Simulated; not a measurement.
**Question.** BaTiO3 (cubic perovskite, Pm-3m) is relaxed with DFT-LDA with PAW potentials. What lattice parameters of the conventional cell result?

**Answer.** a = 3.935 Å.

**Question.** Is it a metal or does it have a gap at this level?

**Answer.** A gap of 1.83 eV, indirect.

Measured, for comparison: gap (eV) 3.20 [temperature not stated; as given in Yu-ichiro Matsushita, Kazuma Nakamura, Atsushi Oshiyama, Physical Review B (2011), arXiv:1104.2769] against 1.83 (no spin–orbit coupling); a (Å) 4.001 [high temperature; as given in Yubo Zhang, Jianwei Sun, John P. Perdew et al., Physical review. B. (2017), arXiv:1702.04817] against 3.935. The calculation is for a static lattice.

This is a known high-temperature phase of the composition, computed here at zero pressure and temperature. Symmetry was held in the LDA relaxation. At this level the phase is dynamically unstable (imaginary phonons). The run is not spin-polarised. Scalar-relativistic: spin–orbit coupling is off unless named, which matters more the heavier the elements.

Potentials: the later of the program's two PAW sets.
